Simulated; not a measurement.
Sb2Pt:
```yaml
crystal:
  lattice:
    - [6.55315, 0.00000, 0.00000]
    - [0.00000, 6.55315, 0.00000]
    - [0.00000, 0.00000, 6.55315]
  atoms:
    - { symbol: Sb, position: [0.37494, 0.12506, 0.87494] }
    - { symbol: Sb, position: [0.62506, 0.87494, 0.12506] }
    - { symbol: Sb, position: [0.12506, 0.87494, 0.37494] }
    - { symbol: Sb, position: [0.87494, 0.12506, 0.62506] }
    - { symbol: Sb, position: [0.87494, 0.37494, 0.12506] }
    - { symbol: Sb, position: [0.12506, 0.62506, 0.87494] }
    - { symbol: Sb, position: [0.62506, 0.62506, 0.62506] }
    - { symbol: Sb, position: [0.37494, 0.37494, 0.37494] }
    - { symbol: Pt, position: [0.00000, 0.50000, 0.50000] }
    - { symbol: Pt, position: [0.50000, 0.50000, 0.00000] }
    - { symbol: Pt, position: [0.50000, 0.00000, 0.50000] }
    - { symbol: Pt, position: [0.00000, 0.00000, 0.00000] }
```

Relaxed with PBE. Special points in fractions of this cell's reciprocal vectors: Γ (0.000, 0.000, 0.000); X (0.000, 0.500, 0.000); M (0.500, 0.500, 0.000); R (0.500, 0.500, 0.500); X1 (0.500, 0.000, 0.000).

Problem. List the band energies nearest the Fermi level at these points for PBE in a plane-wave PAW code.

Solution. In eV from the Fermi level; about four levels below and three above (degenerate sets whole), none deeper than 8.9 eV; points with the same levels are listed once.

```
k                                below                above
-  -----------------------------------  -------------------
Γ  -0.50 -0.50 -0.50 -0.07 -0.07 -0.07  0.96 3.11 3.11 3.11
X              -1.39 -1.39 -0.65 -0.65  0.74 0.74 1.41 1.41
M              -0.71 -0.71 -0.71 -0.71  1.60 1.60 1.60 1.60
R              -0.21 -0.21 -0.21 -0.21  2.49 2.49 2.49 2.49
```

Space group Pa-3. The PBE relaxation kept the symmetry of its start. The run is not spin-polarised. The measured gap is 0.11 eV (0 K or low temperature; as given in Y. Saeed, N. Singh, D. Parker et al., Journal of Applied Physics (2013), arXiv:1402.4256), which this level misses: it gives a metal without a gap, as bands reach the Fermi level away from the points listed. Spin–orbit coupling is left out wherever it is not named.

Potentials: the later of the program's two PAW sets.
